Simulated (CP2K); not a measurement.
# A workflow on C2H8N2 (SMILES CN(C)N)

Aim: a structure relaxation (PDG), then vibrational wavenumbers of C2H8N2. 

The calculation is run with CP2K 2026.2.

**Measured values to compare with.**

CRC Handbook of Chemistry and Physics quotes, for the gas at 298.15 K: heat of formation 20.1 kcal/mol.

The session ends by setting its results against them.

## 1. The structure to begin with

C2H8N2 has 12 atoms, charge 0, and is taken as a singlet. SMILES: `CN(C)N`. The start is not the relaxed shape. The run starts from this shape.

Bond lengths: C1–N2 1.461 Å, N2–C3 1.449 Å, N2–N4 1.494 Å, C1–H5 1.151 Å, C1–H6 1.124 Å, C1–H7 1.075 Å, C3–H8 1.084 Å, C3–H9 1.065 Å, C3–H10 1.120 Å, N4–H11 1.049 Å, N4–H12 1.092 Å. Some angles: C1–N2–C3 111.5°, C1–N2–N4 107.2°, C3–N2–N4 107.9°, N2–C1–H5 110.3°, N2–C1–H6 108.8°, N2–C1–H7 108.1°, N2–C3–H8 111.0°, N2–C3–H9 109.3°, N2–C3–H10 112.2°, N2–N4–H11 103.8°.

## 2. A structure relaxation at PDG (run 1)

job.inp reads:

```
&GLOBAL
  PROJECT job
  RUN_TYPE GEO_OPT
  PRINT_LEVEL LOW
&END GLOBAL

&FORCE_EVAL
  METHOD QUICKSTEP
  &DFT
    CHARGE 0
    MULTIPLICITY 1
    ! Quickstep
    &QS
      METHOD PDG
      EPS_DEFAULT 1.0E-10
      &SE
        &COULOMB
          CUTOFF [angstrom] 50
          RC_RANGE [angstrom] 0
        &END COULOMB
        &EXCHANGE
          CUTOFF [angstrom] 50
          RC_RANGE [angstrom] 0
        &END EXCHANGE
      &END SE
    &END QS
    &POISSON
      PERIODIC NONE
      POISSON_SOLVER ANALYTIC
    &END POISSON
    &SCF
      SCF_GUESS ATOMIC
      EPS_SCF 1.0E-07
      MAX_SCF 100
      ADDED_MOS 2
      &DIAGONALIZATION
        ALGORITHM STANDARD
      &END DIAGONALIZATION
      &MIXING
        METHOD DIRECT_P_MIXING
        ALPHA 0.4
      &END MIXING
    &END SCF
    ! extra output
    &PRINT
      &MOMENTS
        PERIODIC F
        REFERENCE COM
        MAX_MOMENT 1
      &END MOMENTS
      &MULLIKEN OFF
      &END MULLIKEN
      &HIRSHFELD OFF
      &END HIRSHFELD
    &END PRINT
  &END DFT
  &SUBSYS
    &CELL
      ABC [angstrom] 19 20 19.4
      PERIODIC NONE
    &END CELL
    &COORD
      C     -0.548630     1.069067    -0.582009
      N      0.249105    -0.129930    -0.334104
      C      0.962050    -0.042632     0.924422
      N     -0.698983    -1.280510    -0.244978
      H     -1.088262     0.988157    -1.594945
      H     -1.353007     1.137032     0.199582
      H      0.121099     1.907134    -0.647037
      H      1.656365     0.789915     0.920441
      H      1.492594    -0.950272     1.091390
      H      0.268738     0.062976     1.797615
      H     -1.081340    -1.366543    -1.218160
      H     -0.023653    -2.139137    -0.237881
    &END COORD
    &TOPOLOGY
      &CENTER_COORDINATES
      &END CENTER_COORDINATES
    &END TOPOLOGY
  &END SUBSYS
&END FORCE_EVAL

&MOTION
  &GEO_OPT
    OPTIMIZER BFGS
    MAX_ITER 100
    MAX_FORCE 1.0E-04
    RMS_FORCE 6.7E-05
  &END GEO_OPT
  &PRINT
    &TRAJECTORY
      &EACH
        GEO_OPT 1
      &END EACH
    &END TRAJECTORY
    &FORCES ON
      &EACH
        GEO_OPT 1
      &END EACH
    &END FORCES
    &RESTART OFF
    &END RESTART
    &RESTART_HISTORY OFF
    &END RESTART_HISTORY
  &END PRINT
&END MOTION
```

Launch:

```bash
OMP_NUM_THREADS=1 cp2k.psmp -i job.inp -o job.out
```

The log of the run:

```text
CP2K| version string:                                       CP2K version 2026.2
 CP2K| Input file name                                                   job.inp

[... 191 lines left out ...]
 OPT| Convergence limit for maximum step size                       0.0030000000
[... 126 lines left out ...]
  *** SCF run converged in    12 steps ***
[... 111 lines left out ...]
 OPT| Maximum step size is converged                                          NO
[... 132 lines left out ...]
  Total energy [eV]:                                         -690.78984037290161
[... 105 lines left out ...]
 OPT| Convergence limit for RMS step size                           0.0015000000
[... 127 lines left out ...]
  Heat of formation [kcal/mol]:                                12.90039319038692
[... 91 lines left out ...]
 SE_DIPOLE| Derivative [a.u.]       0.00000000       0.00000000       0.00000000
[... 29 lines left out ...]
 -------------------------------------------------------------------------------
```

Run time: 1.8 s. Hardware: 1 thread of Intel Xeon Platinum 8259CL at 2.50GHz (Skylake/Cascade Lake), shared host; peak memory 0.19 GiB.

The path in brief:

| step | energy from the first frame kept (eV) | largest force (eV/Å) |
| --- | --- | --- |
| 1 | 0.0000 | 1.4886 |
| 2 | -0.0528 | 1.2553 |
| 3 | -0.1044 | 0.3479 |
| 4 | -0.1087 | 0.2537 |
| 5 | -0.1117 | 0.1441 |
| 6 | -0.1130 | 0.0467 |
| 7 | -0.1131 | 0.0282 |
| 8 | -0.1132 | 0.0180 |
| 9 | -0.1132 | 0.0057 |
| 10 | -0.1132 | 0.0057 |

After the run. Bond lengths: C1–N2 1.491 Å, N2–C3 1.491 Å, N2–N4 1.447 Å, C1–H5 1.096 Å, C1–H6 1.098 Å, C1–H7 1.095 Å, C3–H8 1.095 Å, C3–H9 1.096 Å, C3–H10 1.098 Å, N4–H11 0.991 Å, N4–H12 0.991 Å. Some angles: C1–N2–C3 110.9°, C1–N2–N4 111.6°, C3–N2–N4 111.5°, N2–C1–H5 112.3°, N2–C1–H6 115.6°, N2–C1–H7 110.7°, N2–C3–H8 110.6°, N2–C3–H9 112.4°, N2–C3–H10 115.6°, N2–N4–H11 107.6°.

## 3. Vibrational wavenumbers at PDG (run 2)

molecule.xyz reads:

```xyz
12

C      8.762463    11.171238     9.001954
N      9.543251     9.930599     9.273856
C     10.301118    10.048216    10.552454
N      8.698326     8.755605     9.265233
H      8.269518    11.145319     8.023583
H      7.978095    11.407587     9.732658
H      9.421980    12.044459     8.969379
H     10.995678    10.893429    10.512142
H     10.925633     9.169660    10.749539
H      9.690917    10.195519    11.452951
H      8.256653     8.709749     8.378753
H      9.292195     7.965747     9.345780
```

calc.py reads:

```python
import numpy as np
from ase.io import read
from ase.calculators.cp2k import CP2K
from ase.vibrations import Vibrations
from ase.thermochemistry import IdealGasThermo

atoms = read("molecule.xyz")
atoms.set_cell([19.0, 20.1, 19.4])
atoms.center()
template = """
&FORCE_EVAL
  METHOD Quickstep
  &DFT
    ! Quickstep
    &QS
      METHOD PDG
      EPS_DEFAULT 1.0E-10
      &SE
        &COULOMB
          CUTOFF [angstrom] 50
          RC_RANGE [angstrom] 0
        &END COULOMB
        &EXCHANGE
          CUTOFF [angstrom] 50
          RC_RANGE [angstrom] 0
        &END EXCHANGE
      &END SE
    &END QS
    ! isolated system
    &POISSON
      PERIODIC NONE
      POISSON_SOLVER ANALYTIC
    &END POISSON
    ! SCF settings
    &SCF
      SCF_GUESS ATOMIC
      EPS_SCF 1.0E-08
      MAX_SCF 100
      ADDED_MOS 2
      &DIAGONALIZATION
        ALGORITHM STANDARD
      &END DIAGONALIZATION
      &MIXING
        METHOD DIRECT_P_MIXING
        ALPHA 0.4
      &END MIXING
    &END SCF
    ! extra output
    &PRINT
      &MOMENTS
        PERIODIC F
        REFERENCE COM
        MAX_MOMENT 1
      &END MOMENTS
      &MULLIKEN OFF
      &END MULLIKEN
      &HIRSHFELD OFF
      &END HIRSHFELD
    &END PRINT
  &END DFT
  ! structure
  &SUBSYS
  &END SUBSYS
&END FORCE_EVAL
"""
cp2k = CP2K(command="cp2k.psmp -s", label="gas", inp=template, basis_set=None, basis_set_file=None, potential_file=None, pseudo_potential=None, xc=None, cutoff=None, max_scf=None, charge=None, uks=False,
            force_eval_method=None, print_level="LOW", poisson_solver=None, stress_tensor=False)
atoms.calc = cp2k
energy = atoms.get_potential_energy()
print(f"energy {energy:.6f} eV")
vib = Vibrations(atoms, delta=0.005)
vib.run()
vib.summary()
modes = vib.get_energies()[-30:]
thermo = IdealGasThermo(vib_energies=modes, potentialenergy=energy, atoms=atoms, geometry="nonlinear", symmetrynumber=1, spin=0, ignore_imag_modes=True)
thermo.get_gibbs_energy(temperature=298.15, pressure=101325.0)
```

Launch:

```bash
OMP_NUM_THREADS=1 python calc.py
```

The log of the run:

```text
energy -690.790128 eV
---------------------
  #    meV     cm^-1
---------------------
  0    1.3i     10.3i
  1    1.2i      9.3i
  2    0.9i      7.6i
  3    0.0       0.0
  4    0.0       0.0
  5    0.0       0.1
  6   14.7     118.2
  7   20.5     165.3
  8   21.2     170.9
  9   55.9     450.6
 10   58.3     470.0
 11   61.5     496.0
 12   99.9     806.1
 13  117.5     947.5
 14  119.0     960.1
 15  125.6    1012.8
 16  127.1    1024.9
 17  132.4    1067.9
 18  144.8    1167.7
 19  147.8    1191.8
 20  153.8    1240.8
 21  164.3    1325.4
 22  164.8    1329.6
 23  167.4    1350.4
 24  167.6    1351.9
 25  171.6    1384.0
 26  173.3    1397.6
 27  205.0    1653.6
 28  374.9    3023.7
 29  375.0    3024.3
 30  375.5    3028.4
 31  375.7    3030.0
 32  382.6    3086.1
 33  382.7    3086.9
 34  415.4    3350.7
 35  434.2    3501.7
---------------------
Zero-point energy: 2.865 eV
Enthalpy components at T = 298.15 K:
===============================
Enthalpy components at T = 298.15 K:
===============================
E_pot               -690.790 eV
E_ZPE                  2.865 eV
Cv_trans (0->T)        0.039 eV
Cv_rot (0->T)          0.039 eV
Cv_vib (0->T)          0.082 eV
-------------------------------
U                   -687.766 eV
===============================
(C_v -> C_p)           0.026 eV
-------------------------------
H                   -687.740 eV
===============================

Entropy components at T = 298.15 K and P = 101325.0 Pa:
=================================================
{"":15s}{"S":13s}     {"T*S:13s}
S_trans (1 bar)    0.0016577 eV/K        0.494 eV
S_rot              0.0010552 eV/K        0.315 eV
S_elec             0.0000000 eV/K        0.000 eV
S_vib              0.0004847 eV/K        0.145 eV
S (1 bar -> P)    -0.0000011 eV/K       -0.000 eV
-------------------------------------------------
S                  0.0031964 eV/K        0.953 eV
=================================================

Free energy components at T = 298.15 K and P = 101325.0 Pa:
=======================
    H       -687.740 eV
 -T*S         -0.953 eV
-----------------------
    G       -688.693 eV
=======================
```

gas.out:

```text
CP2K| version string:                                       CP2K version 2026.2
 CP2K| Input file name                                                   gas.inp

[... 120 lines left out ...]
  Total energy [eV]:                                         -690.79012824380357
[... 49 lines left out ...]
  Heat of formation [kcal/mol]:                                12.91494708822162
[... 53 lines left out ...]
 SE_DIPOLE| Dipole type                                             non-periodic
[... 48 lines left out ...]
 SE_DIPOLE| Moment [a.u.]          -0.07752745      -0.12142987       0.02117790
[... 48 lines left out ...]
 SE_DIPOLE| Moment [Debye]         -0.19098358      -0.30293711       0.05125042
[... 52 lines left out ...]
 SE_DIPOLE| Derivative [a.u.]       0.00000000       0.00000000       0.00000000
[... 65 lines left out ...]
  Step     Update method      Time    Convergence         Total energy    Change
[... 20 lines left out ...]
  *** SCF run converged in    18 steps ***

  Core-core repulsion energy [eV]:                           1852.67173696046052
  Core Hamiltonian energy [eV]:                             -1053.01741880560644
  Two-electron integral energy [eV]:                        -2980.88801552950235
  Electronic energy [eV]:                                   -2543.46142657035762

  Total energy [eV]:                                         -690.78968960989721

  Atomic reference energy [eV]:                               691.34954219488441
  Heat of formation [kcal/mol]:                                12.91050833780834

 SE_DIPOLE| Dipole type                                             non-periodic
 SE_DIPOLE| Moment [a.u.]          -0.07768838      -0.12032062       0.02181107
 SE_DIPOLE| Moment [Debye]         -0.19746415      -0.30582449       0.05543819
 SE_DIPOLE| Derivative [a.u.]       0.00000000       0.00000000       0.00000000

 ENERGY| Total FORCE_EVAL ( QS ) energy [hartree]            -25.386055088244184

 Extrapolation method: ASPC

 Number of electrons:                                                         26
 Number of occupied orbitals:
```

It took 7.5 s on 1 thread of Intel Xeon Platinum 8259CL at 2.50GHz (Skylake/Cascade Lake), shared host; peak memory 0.18 GiB.

## 4. Outcome

```
                                                             quantity             value
                                  run 1, PDG: total energy at the end      -25.38607 Eh
  run 1, PDG: dipole moment (of the density that the program reports)            0.37 D
                                        run 1, PDG: heat of formation     12.9 kcal/mol
                               run 2, PDG: lowest harmonic wavenumber          118 cm⁻¹
                              run 2, PDG: highest harmonic wavenumber         3502 cm⁻¹
                                        run 2, PDG: zero-point energy      276.4 kJ/mol
run 2, PDG: ideal-gas entropy at 298.15 K (symmetry number 1 as used)  73.7 cal/(mol K)
```

In words: The optimisation (run 1, PDG) took 9 steps and changed the energy by -0.599 eV. The measured heat of formation at 298 K is 20.1 kcal/mol (CRC Handbook of Chemistry and Physics); the method is off by -7.2 kcal/mol. All 30 modes are real, so the shape is a minimum at this level.
